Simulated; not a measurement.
According to LDA in a plane-wave PAW code, Ca in the fcc (Cu type) structure (Fm-3m) relaxes to a = 5.336 Å. Ca has 12 nearest neighbours from 3.77 Å (cuboctahedral).

Electronic character: metallic (no gap).

An equation-of-state fit gives a bulk modulus of 19.1 GPa. The relaxed-ion elastic constants in GPa are C11 = 24.5, C12 = 17.2, C44 = 16.4. The elastic constants imply a Debye temperature near 225 K.

Measured, for comparison: a (Å) 5.553 [static lattice; 0 K; as given in Gábor I. Csonka, John P. Perdew, Adrienn Ruzsinszky et al., Physical Review B (2009), arXiv:0903.4037] against 5.336; B₀ (GPa) 18.6 [static lattice; 0 K; sources disagree; as given in H. Levämäki, M. P. J. Punkkinen, K. Kokko et al., Physical Review B (2014), arXiv:1402.3671] against 19.1; C44 (GPa) 16.0 [temperature not stated; as given in Travis E. Jones, Mark E. Eberhart, Dennis P. Clougherty, Physical Review Letters (2010), arXiv:1012.0803] against 16.4. The calculation is for a static lattice.

The LDA relaxation kept the symmetry of its start. As this level gives no gap, shear constants depend on the k-mesh and smearing (Fermi–Dirac, 0.1 eV here).

Potentials: the earlier of the program's two PAW sets. The files were generated under PBE; for other functionals the program regenerates the frozen cores, and for LDA and PBEsol the local potential too.
